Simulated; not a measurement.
MgSe (rock salt, Fm-3m), the unnamed program at the PBE level (PAW), all energies at zero smearing, with the estimated change up to a 700 eV cutoff added, with one set of potentials and settings (totals compare only within such a set). Cell of 2 atoms (1 Mg, 1 Se): -7395.364 eV.

```csv
element,reference phase,E (eV/atom)
Mg,"P6_3/mmc, 2 atoms in the cell",-1923.8026
Se,"P3_121, 3 atoms in the cell",-5469.0798
```

Formation energy per atom, worked out: (-7395.364 − 1×(-1923.8026) − 1×(-5469.0798))/2 = -1.241 eV/atom (-120 kJ per mol of atoms), at 0 K, without zero-point energy or fitted corrections.

Measured, for comparison: ΔH_f (eV/atom) -1.52 [room temperature; 298 K; as given in Yubo Zhang, Daniil A. Kitchaev, Julia Yang et al., npj Computational Materials (2018), doi:10.1038/s41524-018-0065-z] against -1.24. The calculation is for a static lattice.

The cell was relaxed with PBE under the symmetry of its start. The references are the lowest solids computed at this level, not always the standard phases.

Potentials: the later of the program's two PAW sets.
